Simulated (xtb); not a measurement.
xtb input (GFN2-xTB):

```bash
xtb mol.xyz --gfn 2 --ohess tight --chrg 1 --uhf 0
```
mol.xyz:
```
3

P     -0.00779347    -0.03017108     0.66558382
H      0.03599304     1.06280957    -0.31295861
H      0.03296693    -0.99342368    -0.34523099
```

Output:

```
-----------------------------------------------------------
     |                   =====================                   |
     |                           x T B                           |
     |                   =====================                   |
     |                         S. Grimme                         |
     |          Mulliken Center for Theoretical Chemistry        |
     |                    University of Bonn                     |
      -----------------------------------------------------------

   xtb is free software: you can redistribute it and/or modify it under
   the terms of the GNU Lesser General Public License as published by
   the Free Software Foundation, either version 3 of the License, or
   (at your option) any later version.

   xtb is distributed in the hope that it will be useful,
   but WITHOUT ANY WARRANTY; without even the implied warranty of
   MERCHANTABILITY or FITNESS FOR A PARTICULAR PURPOSE.  See the
   GNU Lesser General Public License for more details.

   Cite this work as:
   * C. Bannwarth, E. Caldeweyher, S. Ehlert, A. Hansen, P. Pracht,
     J. Seibert, S. Spicher, S. Grimme, WIREs Comput. Mol. Sci., 2020, 11,
     e01493. DOI: 10.1002/wcms.1493

   for GFN2-xTB:
   * C. Bannwarth, S. Ehlert and S. Grimme., J. Chem. Theory Comput., 2019,
     15, 1652-1671. DOI: 10.1021/acs.jctc.8b01176
   for GFN1-xTB:
   * S. Grimme, C. Bannwarth, P. Shushkov, J. Chem. Theory Comput., 2017,
     13, 1989-2009. DOI: 10.1021/acs.jctc.7b00118
   for GFN0-xTB:
   * P. Pracht, E. Caldeweyher, S. Ehlert, S. Grimme, ChemRxiv, 2019, preprint.
     DOI: 10.26434/chemrxiv.8326202.v1
   for GFN-FF:
   * S. Spicher and S. Grimme, Angew. Chem. Int. Ed., 2020, 59, 15665-15673.
     DOI: 10.1002/anie.202004239

   for ALPB and GBSA implicit solvation:
   * S. Ehlert, M. Stahn, S. Spicher, S. Grimme, J. Chem. Theory Comput.,
     2021, 17, 4250-4261. DOI: 10.1021/acs.jctc.1c00471

   for ddCOSMO and CPCM-X implicit solvation:
   * M. Stahn, S. Ehlert, S. Grimme, J. Phys. Chem. A,
     2023, XX, XXXX-XXXX. DOI: 10.1021/acs.jpca.3c04382

   for DFT-D4:
   * E. Caldeweyher, C. Bannwarth and S. Grimme, J. Chem. Phys., 2017,
     147, 034112. DOI: 10.1063/1.4993215
   * E. Caldeweyher, S. Ehlert, A. Hansen, H. Neugebauer, S. Spicher,
     C. Bannwarth and S. Grimme, J. Chem. Phys., 2019, 150, 154122.
     DOI: 10.1063/1.5090222
   * E. Caldeweyher, J.-M. Mewes, S. Ehlert and S. Grimme, Phys. Chem. Chem. Phys.
     2020, 22, 8499-8512. DOI: 10.1039/D0CP00502A

   for sTDA-xTB:
   * S. Grimme and C. Bannwarth, J. Chem. Phys., 2016, 145, 054103.
     DOI: 10.1063/1.4959605

   in the mass-spec context:
   * V. Asgeirsson, C. Bauer and S. Grimme, Chem. Sci., 2017, 8, 4879.
[...]
     1  15 P    1.928 --     3 H    0.964     2 H    0.964
     2   1 H    0.967 --     1 P    0.964
     3   1 H    0.967 --     1 P    0.964
 ---------------------------------------------------------------------------

Topologies differ in total number of bonds
Writing topology from bond orders to xtbtopo.mol

molecular dipole:
                 x           y           z       tot (Debye)
 q only:        0.015       0.010       0.556
   full:        0.029       0.019       0.234       0.601
molecular quadrupole (traceless):
                xx          xy          yy          xz          yz          zz
 q only:       -1.239       0.004       0.860      -0.036       0.034       0.379
  q+dip:       -1.604       0.006       1.664      -0.052       0.056      -0.061
Molecule has the following symmetry elements: (C2) 2*(sigma)
It seems to be the C2v point group
   full:        0.882      -0.002       0.723       0.119       0.072      -1.605

           -------------------------------------------------
          |                Geometry Summary                 |
           -------------------------------------------------

      molecular mass/u    :       32.9896435
   center of mass at/Å    :       -0.0043866      -0.0026307       0.5865937
  moments of inertia/u·Å² :        0.1765542E+01   0.2173094E+01   0.3938636E+01
rotational constants/cm⁻¹ :        0.9548136E+01   0.7757432E+01   0.4280069E+01

           -------------------------------------------------
          |               Frequency Printout                |
           -------------------------------------------------
 projected vibrational frequencies (cm⁻¹)
eigval :       -0.00    -0.00    -0.00     0.00     0.00     0.00
eigval :     1027.89  2218.36  2241.99
 reduced masses (amu)
   1:  3.72   2:  2.60   3: 26.32   4: 28.29   5:  4.91   6: 27.26   7:  2.01   8:  1.84
   9:  2.02
 IR intensities (km·mol⁻¹)
   1: 45.67   2: 75.00   3: 24.90   4: 23.41   5: 52.88   6: 38.56   7:  4.00   8:  0.03
   9:  2.02
 Raman intensities (Ä⁴*amu⁻¹)
   1:  0.00   2:  0.00   3:  0.00   4:  0.00   5:  0.00   6:  0.00   7:  0.00   8:  0.00
   9:  0.00
 output can be read by thermo (or use thermo option).
 writing <g98.out> molden fake output.
 recommended (thermochemical) frequency scaling factor: 1.0
           -------------------------------------------------
          |             Thermodynamic Functions             |
           -------------------------------------------------

c2v symmetry found (for desy threshold:  0.10E+00) used in thermo

          ...................................................
          :                      SETUP                      :
          :.................................................:
          :  # frequencies                           3      :
          :  # imaginary freq.                       0      :
          :  linear?                             false      :
          :  only rotor calc.                    false      :
          :  symmetry                              c2v      :
          :  rotational number                       2      :
          :  scaling factor                  1.0000000      :
          :  rotor cutoff                   50.0000000 cm⁻¹ :
          :  imag. cutoff                  -20.0000000 cm⁻¹ :
          :.................................................:

    mode    ω/cm⁻¹     T·S(HO)/kcal·mol⁻¹    T·S(FR)/kcal·mol⁻¹   T·S(vib)
   ------------------------------------------------------------------------
   ------------------------------------------------------------------------

   temp. (K)  partition function   enthalpy   heat capacity  entropy
                                   cal/mol     cal/K/mol   cal/K/mol   J/K/mol
 298.15  VIB   1.01                   21.022      0.357      0.085
         ROT   148.                  888.752      2.981     12.918
         INT   150.                  909.774      3.338     13.003
         TR   0.183E+27             1481.254      4.968     36.396
         TOT                        2391.0278     8.3065    49.3985   206.6833

       T/K    H(0)-H(T)+PV         H(T)/Eh          T*S/Eh         G(T)/Eh
   ------------------------------------------------------------------------
    298.15    0.381035E-02    0.163135E-01    0.234708E-01   -0.715734E-02
   ------------------------------------------------------------------------

         :::::::::::::::::::::::::::::::::::::::::::::::::::::
         ::                  THERMODYNAMIC                  ::
         :::::::::::::::::::::::::::::::::::::::::::::::::::::
         :: total free energy          -2.998540804297 Eh   ::
         ::.................................................::
         :: total energy               -2.991383459760 Eh   ::
         :: zero point energy           0.012503130599 Eh   ::
         :: G(RRHO) w/o ZPVE           -0.019660475135 Eh   ::
         :: G(RRHO) contrib.           -0.007157344537 Eh   ::
Note: The following floating-point exceptions are signalling: IEEE_DENORMAL
normal termination of xtb
         :::::::::::::::::::::::::::::::::::::::::::::::::::::

optimized geometry written to: xtbopt.xyz

           -------------------------------------------------
          | TOTAL ENERGY               -2.991383459760 Eh   |
          | TOTAL ENTHALPY             -2.975069983851 Eh   |
          | TOTAL FREE ENERGY          -2.998540804297 Eh   |
          | GRADIENT NORM               0.000156382680 Eh/α |
          | HOMO-LUMO GAP               1.850799343757 eV   |
           -------------------------------------------------

------------------------------------------------------------------------
------------------------------------------------------------------------
 total:
 SCF:
 ANC optimizer:
 analytical hessian:
```
